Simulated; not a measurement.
A calculation on 1T (CdI2-type) SnS₂ returned lattice constant a 3.651 Å, lattice parameter c 6.066 Å, equilibrium volume per atom 23.36 Å³/atom.

For reference: lattice constant a 3.646 Å (measured, room temperature, not corrected to a static lattice, sources range from 3.640 to 3.650; as tabulated in Lima et al. (2018), arXiv:1803.05430); lattice parameter c 5.893 Å (measured, room temperature, no zero-point or thermal correction; as tabulated in Lima et al. (2018), arXiv:1803.05430).

**Question.** Which level of theory produced these numbers?
A. HSE06
B. PBE
C. rVV10
D. PBEsol

**Answer.** D, PBEsol

The others give: PBE 3.702 Å, 6.983 Å, 27.64 Å³/atom; rVV10 3.742 Å, 5.836 Å, 23.59 Å³/atom; HSE06 3.661 Å, 6.741 Å, 26.08 Å³/atom.

Unless a cell is named, each level is at its own relaxed cell (HSE06 26.08, PBE 27.64, PBEsol 23.36, rVV10 23.59 Å³/atom).

Caveats: the cell comes from a level without a dispersion term, which matters for the spacing of layers, chains or molecules (PBE, HSE06, PBEsol). The program's density-functional and Hartree–Fock values are scalar-relativistic unless marked +SOC, with PAW data made under PBE.
